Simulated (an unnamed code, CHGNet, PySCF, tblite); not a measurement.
# Zinc-blende GaP, equilibrium lattice constant a

Reference value: 5.439 Å (measured, static lattice: zero-point anharmonic expansion removed; as tabulated in Mejia-Rodriguez and Trickey (2018), arXiv:1807.09216).

```
level (code)               value (Å)
----------------------  ------------
GFN1-xTB (tblite)              5.658
CHGNet 0.3.0                   5.502
LDA (unnamed code)                   5.391
PBE (unnamed code)                   5.506
PBEsol-D3(BJ) (unnamed code)         5.391
r²SCAN-D4 (unnamed code)                 ?
r²SCAN0 (unnamed code)                   ?
Hartree–Fock (unnamed code)              ?
MP2 (PySCF)             5.493 ± 0.02
```

Question: Fill in the missing entries.

Answer: 
- r²SCAN-D4 (unnamed code), value (Å): 5.430
- r²SCAN0 (unnamed code), value (Å): 5.434
- Hartree–Fock (unnamed code), value (Å): 5.548

Errors against the reference: GFN1-xTB +4.03 %, CHGNet 0.3.0 +1.16 %, LDA -0.88 %, PBE +1.23 %, PBEsol-D3(BJ) -0.88 %, r²SCAN-D4 -0.17 %, r²SCAN0 -0.09 %, Hartree–Fock +2.00 %, MP2 +0.99 %.

Once the reference is moved by up to 0.10 % (a margin picked here for doubts on the reference and the settings) and values within 0.10 % count as equal, the nearest can be r²SCAN0 (-0.09 %) or r²SCAN-D4 (-0.17 %). Farthest off among them: GFN1-xTB (+4.03 %). Within 0.3 %: r²SCAN-D4, r²SCAN0.

A ± on a computed value is a rough bar: the spread of its extrapolation, a floor set from checks against published values, or a statistical error. GFN1-xTB: the method was fitted mainly to molecules. GFN1-xTB: the run uses a supercell at the zone centre in place of a k mesh, with Fermi filling at 1000 K, and ends in a metallic state without a band gap, though GaP is a semiconductor; its lattice constant belongs to that wrong state. Cutoffs and k meshes differ between the levels. The unnamed code's density-functional and Hartree–Fock values are scalar-relativistic unless marked +SOC, with PAW data made under PBE.

Machine-learned potentials (CHGNet 0.3.0) are trained on DFT data: a solid inside that data is no test of them.

Differences are worked out from the printed values.
